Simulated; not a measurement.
# MgNH (triplet): correlated methods under varied settings at scale of all distances = 1.510

Aim: run MgNH (triplet) at one geometry under a spread of methods and options, and see what each costs and gives.

Program: an electronic-structure code, Gaussian basis. Level of theory: the settings change from run to run. These are calculated values, not measurements.

22 further runs of the same task are left out: 8 for a known fault of the program, 10 that didn't finish, 4 set aside as unsound or not needed. Runs told in other sessions of the task aren't counted.

**1. The system**

The geometry derives from a PBE0/def2-TZVP stationary point (not a proven minimum). All distances are scaled together.

3 atoms, charge 0, spin multiplicity 3.

Atoms are counted from 1 here; the program's logs count them from 0.

No contacts short enough for the rule that draws bonds.

**2. BCCD(T) on ROHF/6-31++G****

The input, in.yaml:

```yaml
crystal:
  periodic: [false, false, false]
  atoms:
    - {symbol: N, position_ang: [0.000000, 0.000000, 0.438252]}
    - {symbol: Mg, position_ang: [0.000000, 0.000000, -2.403115]}
    - {symbol: H, position_ang: [0.000000, 0.000000, 1.964862]}
basis:
  gaussian: {orbitals: "6-31++G**"}
magnetization: {spin_polarized: false, initial_magnetization: 2}
correlation: {method: bccd_t, electrons: outside_noble_gas, diis_vectors: 1}
```

Started as:

```console
> dft run in.yaml --threads 1 --pin off --events-out ev --progress --plain --max-ram 2393MiB
```

Log, shortened:

```text
Functional definition: HF
  name "HF"
  cite "Fock, Z. Phys. 61, 126 (1930) doi:10.1007/BF01340294"
  parent pbe
[...]
409 factors; integrals over basis functions are off by at most 3.6e-4 eV
[...]
mean field -6924.31898193 eV, -254.4640291140 hartree, gradient 5.6e-6 eV, S^2 2.000000; 9 other end points of the search recorded, 0 dependent functions left out
[...]
determinant -6924.31898193 eV, -254.4640291140 hartree, with singles and doubles -6929.50001919 eV, -254.6544287215 hartree
determinant -6922.49710112 eV, -254.3970762292 hartree, with singles and doubles -6927.78099861 eV, -254.5912558803 hartree
determinant -6919.88616904 eV, -254.3011262450 hartree, with singles and doubles -6924.67345996 eV, -254.4770559414 hartree
determinant -6918.69132422 eV, -254.2572165077 hartree, with singles and doubles -6924.05023234 eV, -254.4541527486 hartree
determinant -6918.60929854 eV, -254.2542021194 hartree, with singles and doubles -6923.92027529 eV, -254.4493769152 hartree
6 core orbitals not correlated: weight in the atoms' cores, before any rotation towards them, 1.000 or more for the frozen orbitals, at most 0.000 for the correlated occupied ones
reference -6924.31898193 eV, -254.4640291140 hartree; 5, 3 occupied and 37, 39 virtual orbitals, 409 factors
second order -3.98010464 eV of doubles, -0.12588588 eV of singles
cycle   1  -5.16715767 eV  change   -1.6e-1 eV  update   2.7e-2
[...]
cycle  32  -5.18214077 eV  change    2.6e-6 eV  update   8.8e-6
perturbative correction -0.12579722 eV, -0.0046229624 hartree
Total energy: -6929.62691992 eV, -254.6590922373 hartree
```

Wall time 3.5 s (1 thread of INTEL XEON PLATINUM 8581C at 2.10GHz, shared host).

From the report: correlation -5.3079 eV; largest double amplitude 0.09.

**3. MRCISD+Q(relaxed)(2,7)/6-31G**

Edit in.yaml of step 2 so:

```diff
@@ -7,4 +7,4 @@
 basis:
-  gaussian: {orbitals: "6-31++G**"}
+  gaussian: {orbitals: 6-31G, point_charges: [{charge: 1.00, position_ang: [4.984, 0.945, 0.167]}]}
 magnetization: {spin_polarized: false, initial_magnetization: 2}
-correlation: {method: bccd_t, electrons: outside_noble_gas, diis_vectors: 1}
+correlation: {method: fic_mrcisd_q_relaxed, electrons: outside_noble_gas, active_space: {window: {electrons: 2, orbitals: 7}}}
```

Launched as before.

Log, shortened:

```text
Functional definition: HF
  name "HF"
  cite "Fock, Z. Phys. 61, 126 (1930) doi:10.1007/BF01340294"
  parent pbe
[...]
296 factors; integrals over basis functions are off by at most 2.6e-4 eV
[...]
mean field -6924.12132469 eV, -254.4567653443 hartree, gradient 2.0e-6 eV, S^2 2.000000; 12 other end points of the search recorded, 0 dependent functions left out
reference -6924.12132469 eV, -254.4567653443 hartree; 11, 9 occupied and 13, 15 virtual orbitals, 296 factors
state -6924.22979909 eV, -254.4607517049 hartree
contracted CI cycle   1: correlation 0.00000000 eV, 0.0000000000 hartree, residual 1.15e1 eV
contracted CI cycle   2: correlation -2.89023622 eV, -0.1062142221 hartree, residual 3.19e0 eV
contracted CI cycle   3: correlation -3.18371379 eV, -0.1169993239 hartree, residual 1.06e0 eV
contracted CI cycle   4: correlation -3.21478523 eV, -0.1181411781 hartree, residual 3.76e-1 eV
[...]
contracted CI cycle  32: correlation -3.40404119 eV, -0.1250962062 hartree, residual 3.56e-5 eV
contracted CI cycle  33: correlation -3.40404119 eV, -0.1250962063 hartree, residual 3.62e-5 eV
contracted CI cycle  34: correlation -3.40404119 eV, -0.1250962063 hartree, residual 3.57e-5 eV
contracted CI cycle  35: correlation -3.40404119 eV, -0.1250962063 hartree, residual 2.90e-5 eV
contracted CI cycle  36: correlation -3.40404119 eV, -0.1250962063 hartree, residual 1.76e-5 eV
contracted CI cycle  37: correlation -3.40404119 eV, -0.1250962063 hartree, residual 9.46e-6 eV
contracted CI cycle  38: correlation -3.40404119 eV, -0.1250962063 hartree, residual 4.78e-6 eV
state -6922.12115828 eV, -254.3832605844 hartree; corrected -6926.91593676 eV, -254.5594654437 hartree
state -6924.22979909 eV, -254.4607517049 hartree; corrected -6927.90397848 eV, -254.5957753070 hartree
[...]
WARN: 3 active orbitals are nearly empty or full. The corrections depend on them more than the energy does, and are more stable in an active space without them
Total energy: -6927.90397848 eV, -254.5957753070 hartree
```

Wall time 4.6 s (1 thread of INTEL XEON PLATINUM 8581C at 2.10GHz, shared host).

From the report: 49 determinants; active occupations 1.00, 1.00, 0.00, 0.00, 0.00, 0.00, 0.00. 

**4. NEVPT4(SD)(4,6)/6-31G**

The input, in.yaml:

```yaml
crystal:
  periodic: [false, false, false]
  atoms:
    - {symbol: N, position_ang: [0.000000, 0.000000, 0.438252]}
    - {symbol: Mg, position_ang: [0.000000, 0.000000, -2.403115]}
    - {symbol: H, position_ang: [0.000000, 0.000000, 1.964862]}
basis:
  gaussian: {orbitals: 6-31G}
magnetization: {spin_polarized: false, initial_magnetization: 2}
correlation: {method: fic_nevpt4_sd, electrons: outside_noble_gas, active_space: {window: {electrons: 4, orbitals: 6}, states: [{multiplicity: 3, weights: [1, 1, 0.5]}]}}
```

Launched as before.

Log, shortened:

```text
Functional definition: HF
  name "HF"
  cite "Fock, Z. Phys. 61, 126 (1930) doi:10.1007/BF01340294"
  parent pbe
[...]
500 factors; integrals over basis functions are off by at most 1.7e-7 eV
[...]
mean field -6924.06795864 eV, -254.4548041783 hartree, gradient 4.0e-6 eV, S^2 2.000000; 10 other end points of the search recorded, 0 dependent functions left out
reference -6924.06795864 eV, -254.4548041783 hartree; 11, 9 occupied and 13, 15 virtual orbitals, 500 factors
state -6924.79267245 eV, -254.4814369194 hartree
state -6922.61319689 eV, -254.4013426700 hartree
state -6922.60088850 eV, -254.4008903448 hartree
state -6924.79267245 eV, -254.4814369194 hartree; corrected -6927.58181601 eV, -254.5839360548 hartree
state -6922.61319689 eV, -254.4013426700 hartree; corrected -6925.43741760 eV, -254.5051308667 hartree
state -6922.60088850 eV, -254.4008903448 hartree; corrected -6925.43497517 eV, -254.5050411090 hartree
Total energy: -6926.29468848 eV, -254.5366349904 hartree
```

It took 2.1 s on 1 thread of INTEL XEON PLATINUM 8581C at 2.10GHz, shared host.

From the report: 113 determinants; active occupations (of the averaged states) 1.34, 1.07, 1.03, 0.35, 0.20, 0.02.

**5. MRCISD+Q(8,6)/6-31G***

The input, in.yaml:

```yaml
crystal:
  periodic: [false, false, false]
  atoms:
    - {symbol: N, position_ang: [0.000000, 0.000000, 0.438252]}
    - {symbol: Mg, position_ang: [0.000000, 0.000000, -2.403115]}
    - {symbol: H, position_ang: [0.000000, 0.000000, 1.964862]}
basis:
  gaussian: {orbitals: "6-31G*"}
magnetization: {spin_polarized: false, initial_magnetization: 2}
correlation: {method: fic_mrcisd_q, electrons: outside_noble_gas, active_space: {window: {electrons: 8, orbitals: 6}, states: [{multiplicity: 3, weights: [1, 1]}]}}
```

The command is unchanged.

Log:

```text
Functional definition: HF
  name "HF"
  cite "Fock, Z. Phys. 61, 126 (1930) doi:10.1007/BF01340294"
  parent pbe
  exchange = exact_x
  correlation = 0
557 factors; integrals over basis functions are off by at most 1.2e-7 eV
mean field evaluation 1: about -6919.5463 eV, gradient 2.4e1 eV
mean field evaluation 2: about -6919.5579 eV, gradient 2.5e1 eV
mean field evaluation 4: about -6920.7515 eV, gradient 1.8e1 eV
mean field evaluation 8: about -6921.9787 eV, gradient 2.6e0 eV
mean field evaluation 16: about -6922.0239 eV, gradient 1.0e-6 eV
mean field evaluation 32: about -6924.2053 eV, gradient 1.7e-6 eV
mean field evaluation 64: about -6918.2031 eV, gradient 3.3e1 eV
mean field evaluation 96: about -6918.1180 eV, gradient 2.2e-6 eV
mean field evaluation 128: about -6920.1637 eV, gradient 4.1e0 eV
mean field evaluation 160: about -6918.5814 eV, gradient 9.5e0 eV
mean field evaluation 192: about -6918.0316 eV, gradient 3.3e-1 eV
mean field -6924.20529533 eV, -254.4598512084 hartree, gradient 2.6e-6 eV, S^2 2.000000; 11 other end points of the search recorded, 0 dependent functions left out
reference -6924.20529533 eV, -254.4598512084 hartree; 11, 9 occupied and 25, 27 virtual orbitals, 557 factors
state -6925.45104168 eV, -254.5056315424 hartree
state -6922.42837597 eV, -254.3945506263 hartree
contracted CI cycle   1: correlation 0.00000000 eV, 0.0000000000 hartree, residual 1.61e1 eV
contracted CI cycle   2: correlation -3.51736630 eV, -0.1292608275 hartree, residual 2.51e0 eV
contracted CI cycle   3: correlation -3.65255154 eV, -0.1342287934 hartree, residual 8.94e-1 eV
contracted CI cycle   4: correlation -3.67346107 eV, -0.1349972043 hartree, residual 3.63e-1 eV
contracted CI cycle   5: correlation -3.67590479 eV, -0.1350870096 hartree, residual 9.63e-2 eV
contracted CI cycle   6: correlation -3.67605964 eV, -0.1350926999 hartree, residual 2.59e-2 eV
contracted CI cycle   7: correlation -3.67607174 eV, -0.1350931447 hartree, residual 7.39e-3 eV
contracted CI cycle   8: correlation -3.67607287 eV, -0.1350931862 hartree, residual 2.50e-3 eV
contracted CI cycle   9: correlation -3.67607300 eV, -0.1350931912 hartree, residual 8.27e-4 eV
contracted CI cycle  10: correlation -3.67607302 eV, -0.1350931917 hartree, residual 3.03e-4 eV
state -6925.45104168 eV, -254.5056315424 hartree; corrected -6929.45864072 eV, -254.6529080906 hartree
contracted CI cycle   1: correlation 0.00000000 eV, 0.0000000000 hartree, residual 1.76e1 eV
contracted CI cycle   2: correlation -3.89502479 eV, -0.1431395209 hartree, residual 3.99e0 eV
contracted CI cycle   3: correlation -4.17539602 eV, -0.1534429734 hartree, residual 1.08e0 eV
contracted CI cycle   4: correlation -4.19755272 eV, -0.1542572173 hartree, residual 4.37e-1 eV
contracted CI cycle   5: correlation -4.20135602 eV, -0.1543969861 hartree, residual 1.41e-1 eV
contracted CI cycle   6: correlation -4.20182792 eV, -0.1544143281 hartree, residual 5.31e-2 eV
contracted CI cycle   7: correlation -4.20190826 eV, -0.1544172803 hartree, residual 2.23e-2 eV
contracted CI cycle   8: correlation -4.20191892 eV, -0.1544176723 hartree, residual 7.78e-3 eV
contracted CI cycle   9: correlation -4.20192001 eV, -0.1544177123 hartree, residual 2.70e-3 eV
contracted CI cycle  10: correlation -4.20192014 eV, -0.1544177171 hartree, residual 8.63e-4 eV
contracted CI cycle  11: correlation -4.20192016 eV, -0.1544177176 hartree, residual 2.88e-4 eV
contracted CI cycle  12: correlation -4.20192016 eV, -0.1544177177 hartree, residual 9.37e-5 eV
state -6922.42837597 eV, -254.3945506263 hartree; corrected -6927.21860771 eV, -254.5705883959 hartree
state -6924.50677673 eV, -254.4709304454 hartree
state -6922.74500836 eV, -254.4061866521 hartree
contracted CI cycle   1: correlation 0.00000000 eV, 0.0000000000 hartree, residual 1.72e1 eV
contracted CI cycle   2: correlation -4.13163634 eV, -0.1518348351 hartree, residual 3.21e0 eV
contracted CI cycle   3: correlation -4.38869175 eV, -0.1612814471 hartree, residual 1.28e0 eV
contracted CI cycle   4: correlation -4.42606756 eV, -0.1626549828 hartree, residual 3.95e-1 eV
contracted CI cycle   5: correlation -4.42933779 eV, -0.1627751614 hartree, residual 1.18e-1 eV
contracted CI cycle   6: correlation -4.42961445 eV, -0.1627853286 hartree, residual 3.31e-2 eV
contracted CI cycle   7: correlation -4.42963706 eV, -0.1627861594 hartree, residual 1.16e-2 eV
contracted CI cycle   8: correlation -4.42963984 eV, -0.1627862614 hartree, residual 4.31e-3 eV
contracted CI cycle   9: correlation -4.42964023 eV, -0.1627862759 hartree, residual 1.55e-3 eV
contracted CI cycle  10: correlation -4.42964028 eV, -0.1627862777 hartree, residual 5.84e-4 eV
state -6924.50677673 eV, -254.4709304454 hartree; corrected -6929.46128114 eV, -254.6530051242 hartree
contracted CI cycle   1: correlation 0.00000000 eV, 0.0000000000 hartree, residual 1.71e1 eV
contracted CI cycle   2: correlation -3.77464699 eV, -0.1387157185 hartree, residual 3.86e0 eV
contracted CI cycle   3: correlation -4.07981359 eV, -0.1499303839 hartree, residual 1.87e0 eV
contracted CI cycle   4: correlation -4.16877007 eV, -0.1531994743 hartree, residual 7.93e-1 eV
contracted CI cycle   5: correlation -4.18115159 eV, -0.1536544867 hartree, residual 2.32e-1 eV
contracted CI cycle   6: correlation -4.18221714 eV, -0.1536936452 hartree, residual 7.89e-2 eV
contracted CI cycle   7: correlation -4.18232013 eV, -0.1536974299 hartree, residual 2.97e-2 eV
contracted CI cycle   8: correlation -4.18233634 eV, -0.1536980254 hartree, residual 1.02e-2 eV
contracted CI cycle   9: correlation -4.18233832 eV, -0.1536980984 hartree, residual 3.39e-3 eV
contracted CI cycle  10: correlation -4.18233854 eV, -0.1536981065 hartree, residual 1.12e-3 eV
contracted CI cycle  11: correlation -4.18233857 eV, -0.1536981075 hartree, residual 4.11e-4 eV
state -6922.74500836 eV, -254.4061866521 hartree; corrected -6927.35789736 eV, -254.5757071960 hartree
state -6924.50677673 eV, -254.4709304454 hartree; corrected -6929.46128114 eV, -254.6530051242 hartree
state -6922.74500836 eV, -254.4061866521 hartree; corrected -6927.35789736 eV, -254.5757071960 hartree
state -6923.17454071 eV, -254.4219716749 hartree
state -6923.17454071 eV, -254.4219716749 hartree
contracted CI cycle   1: correlation 0.00000000 eV, 0.0000000000 hartree, residual 1.76e1 eV
contracted CI cycle   2: correlation -3.58223583 eV, -0.1316447388 hartree, residual 3.35e0 eV
contracted CI cycle   3: correlation -3.76378568 eV, -0.1383165726 hartree, residual 1.12e0 eV
contracted CI cycle   4: correlation -3.80019805 eV, -0.1396547024 hartree, residual 6.56e-1 eV
contracted CI cycle   5: correlation -3.81128005 eV, -0.1400619585 hartree, residual 3.01e-1 eV
contracted CI cycle   6: correlation -3.81365707 eV, -0.1401493124 hartree, residual 1.27e-1 eV
contracted CI cycle   7: correlation -3.81400984 eV, -0.1401622763 hartree, residual 4.19e-2 eV
contracted CI cycle   8: correlation -3.81404767 eV, -0.1401636665 hartree, residual 1.33e-2 eV
contracted CI cycle   9: correlation -3.81405112 eV, -0.1401637934 hartree, residual 4.79e-3 eV
contracted CI cycle  10: correlation -3.81405160 eV, -0.1401638111 hartree, residual 1.94e-3 eV
contracted CI cycle  11: correlation -3.81405168 eV, -0.1401638141 hartree, residual 8.19e-4 eV
contracted CI cycle   1: correlation 0.00000000 eV, 0.0000000000 hartree, residual 1.76e1 eV
contracted CI cycle   2: correlation -3.58223583 eV, -0.1316447388 hartree, residual 3.35e0 eV
contracted CI cycle   3: correlation -3.76378568 eV, -0.1383165726 hartree, residual 1.12e0 eV
contracted CI cycle   4: correlation -3.80019805 eV, -0.1396547024 hartree, residual 6.56e-1 eV
contracted CI cycle   5: correlation -3.81128005 eV, -0.1400619585 hartree, residual 3.01e-1 eV
contracted CI cycle   6: correlation -3.81365707 eV, -0.1401493124 hartree, residual 1.27e-1 eV
contracted CI cycle   7: correlation -3.81400984 eV, -0.1401622763 hartree, residual 4.19e-2 eV
contracted CI cycle   8: correlation -3.81404767 eV, -0.1401636665 hartree, residual 1.33e-2 eV
contracted CI cycle   9: correlation -3.81405112 eV, -0.1401637934 hartree, residual 4.79e-3 eV
contracted CI cycle  10: correlation -3.81405160 eV, -0.1401638111 hartree, residual 1.94e-3 eV
contracted CI cycle  11: correlation -3.81405168 eV, -0.1401638141 hartree, residual 8.19e-4 eV
state -6923.17454071 eV, -254.4219716749 hartree; corrected -6927.34891888 eV, -254.5753772430 hartree
state -6923.17454071 eV, -254.4219716749 hartree; corrected -6927.34891888 eV, -254.5753772430 hartree
state -6924.50677673 eV, -254.4709304454 hartree; corrected -6929.46128114 eV, -254.6530051242 hartree
state -6922.74500836 eV, -254.4061866521 hartree; corrected -6927.35789736 eV, -254.5757071960 hartree
WARN: the results are in doubt because another end's mean lies 0.314 eV lower, and its corrected mean 0.071 eV higher
Total energy: -6928.40958925 eV, -254.6143561601 hartree
In doubt: another end's mean lies 0.314 eV lower, and its corrected mean 0.071 eV higher
```

It took 6 s on 1 thread of INTEL XEON PLATINUM 8581C at 2.10GHz, shared host.

From the report: 117 determinants; active occupations (of the averaged states) 2.00, 2.00, 1.46, 1.08, 1.00, 0.47. The program marks this result as in doubt; its last lines say why.

**6. BCCD/6-31G**

The input, in.yaml:

```yaml
crystal:
  periodic: [false, false, false]
  atoms:
    - {symbol: N, position_ang: [0.000000, 0.000000, 0.438252]}
    - {symbol: Mg, position_ang: [0.000000, 0.000000, -2.403115]}
    - {symbol: H, position_ang: [0.000000, 0.000000, 1.964862]}
basis:
  gaussian: {orbitals: 6-31G, fitting: {mean_field: def2-universal-jkfit}}
magnetization: {spin_polarized: true, initial_magnetization: 2}
hamiltonian: {xc: {name: PBE}}
correlation: {method: bccd, electrons: outside_noble_gas}
```

Launched as before.

Log, shortened:

```text
Functional definition: PBE
  name "PBE"
  cite "Perdew, Burke & Ernzerhof, Phys. Rev. Lett. 77, 3865 (1996) doi:10.1103/PhysRevLett.77.3865"
  parent pbe
[...]
207 factors; integrals over basis functions are off by at most 1.4e-1 eV
[...]
mean field -6939.38505944 eV, -255.0176972503 hartree, gradient 2.7e-6 eV, S^2 2.024540; 9 other end points of the search recorded, 0 dependent functions left out
6 core orbitals not correlated: weight in the atoms' cores, before any rotation towards them, 1.000 or more for the frozen orbitals, at most 0.000 for the correlated occupied ones
reference -6923.90601560 eV, -254.4488528813 hartree; 5, 3 occupied and 13, 15 virtual orbitals, 207 factors
second order -2.60731714 eV of doubles, -0.25031720 eV of singles
cycle   1  -3.32099522 eV  change   -4.6e-1 eV  update   9.3e-2
[...]
cycle  17  -3.69960739 eV  change   -4.9e-6 eV  update   4.5e-6
Total energy: -6927.60562300 eV, -254.5848109454 hartree
```

Wall time 2.3 s (1 thread of INTEL XEON PLATINUM 8581C at 2.10GHz, shared host).

From the report: ⟨S²⟩ of the determinant 2.025 (pure triplet: 2.00); correlation -3.6996 eV; largest double amplitude 0.12.

**7. NEVPT2(6,5)/6-31G***

The input, in.yaml:

```yaml
crystal:
  periodic: [false, false, false]
  atoms:
    - {symbol: N, position_ang: [0.000000, 0.000000, 0.438252]}
    - {symbol: Mg, position_ang: [0.000000, 0.000000, -2.403115]}
    - {symbol: H, position_ang: [0.000000, 0.000000, 1.964862]}
basis:
  gaussian: {orbitals: "6-31G*"}
magnetization: {spin_polarized: false, initial_magnetization: 2}
correlation: {method: sc_nevpt2, electrons: all, active_space: {window: {electrons: 6, orbitals: 5}, states: [{multiplicity: 3, weights: [1, 1, 1, 0.5]}, {multiplicity: 5, weights: [1]}], root: 2}}
accuracy: high
output: {forces: true}
```

Launched as before.

Log, shortened:

```text
Functional definition: HF
  name "HF"
  cite "Fock, Z. Phys. 61, 126 (1930) doi:10.1007/BF01340294"
  parent pbe
[...]
597 factors; integrals over basis functions are off by at most 3.2e-9 eV
[...]
mean field -6924.20529534 eV, -254.4598512090 hartree, gradient 3.3e-8 eV, S^2 2.000000; 11 other end points of the search recorded, 0 dependent functions left out
reference -6924.20529534 eV, -254.4598512090 hartree; 11, 9 occupied and 25, 27 virtual orbitals, 597 factors
state -6924.30349865 eV, -254.4634601140 hartree
state -6922.67910662 eV, -254.4037648080 hartree
state -6922.67910662 eV, -254.4037648080 hartree
state -6921.11684388 eV, -254.3463527111 hartree
state -6924.30349865 eV, -254.4634601140 hartree; corrected -6928.58626126 eV, -254.6208487370 hartree
state -6922.67910662 eV, -254.4037648080 hartree; corrected -6926.65884054 eV, -254.5500173318 hartree
[...]
state -6922.55167672 eV, -254.3990818454 hartree
state -6922.55167672 eV, -254.3990818454 hartree; corrected -6926.01290988 eV, -254.5262798180 hartree
state -6924.30349865 eV, -254.4634601140 hartree; corrected -6928.58626126 eV, -254.6208487370 hartree
state -6922.67910662 eV, -254.4037648080 hartree; corrected -6926.65884054 eV, -254.5500173318 hartree
state -6922.67910662 eV, -254.4037648080 hartree; corrected -6926.65884054 eV, -254.5500173318 hartree
state -6921.11684388 eV, -254.3463527111 hartree; corrected -6925.09809013 eV, -254.4926608121 hartree
state -6921.81765703 eV, -254.3721071192 hartree; corrected -6925.72189725 eV, -254.5155853012 hartree
[...]
Total energy: -6926.65884054 eV, -254.5500173318 hartree
Atom 0 at     0.000000     0.000000     0.438252 Å, force    -0.000000    -0.000000     1.356291 eV/Å
Atom 1 at     0.000000     0.000000    -2.403115 Å, force     0.000000     0.000000     2.849570 eV/Å
Atom 2 at     0.000000     0.000000     1.964862 Å, force     0.000000     0.000000    -4.205861 eV/Å
Dipole moment:     0.000000     0.000000    -1.486225 e Å
```

Wall time 3.2 s (1 thread of INTEL XEON PLATINUM 8581C at 2.10GHz, shared host).

From the report: 24 determinants; active occupations (of the averaged states) 1.89, 1.22, 1.22, 1.22, 0.44.

[end of part 1 of 2]

Hardware for the timed runs behind this: one thread of Intel Xeon Platinum 8581C. The machines were shared with other jobs. The program was a development build.
